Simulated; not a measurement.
Ba (bcc (W type), Im-3m) under volume change, DFT-LDA with PAW potentials, shape and atoms relaxed at each volume.

```json
[
 {"V (Å³/atom)": "49.023", "E − E(relaxed) (meV/atom)": "14.4", "P (GPa)": "1.05"},
 {"V (Å³/atom)": "50.639", "E − E(relaxed) (meV/atom)": "5.8", "P (GPa)": "0.65"},
 {"V (Å³/atom)": "52.255", "E − E(relaxed) (meV/atom)": "1.2", "P (GPa)": "0.28"},
 {"V (Å³/atom)": "53.871", "E − E(relaxed) (meV/atom)": "0.0", "P (GPa)": "-0.05"},
 {"V (Å³/atom)": "55.488", "E − E(relaxed) (meV/atom)": "1.9", "P (GPa)": "-0.33"},
 {"V (Å³/atom)": "57.104", "E − E(relaxed) (meV/atom)": "6.6", "P (GPa)": "-0.59"},
 {"V (Å³/atom)": "58.720", "E − E(relaxed) (meV/atom)": "13.7", "P (GPa)": "-0.81"}
]
```

Question: What does a third-order Birch–Murnaghan fit give for V₀, B₀ and B′?

Answer: V₀ = 53.64 Å³/atom, B₀ = 10.3 GPa, B′ = 2.9.

The LDA relaxation kept the symmetry of its start. The volume lies 14 % below the measured one (static lattice; 0 K; as given in Gábor I. Csonka, John P. Perdew, Adrienn Ruzsinszky et al., Physical Review B (2009), arXiv:0903.4037). Spin–orbit coupling is left out wherever it is not named.

Potentials: the later of the program's two PAW sets.
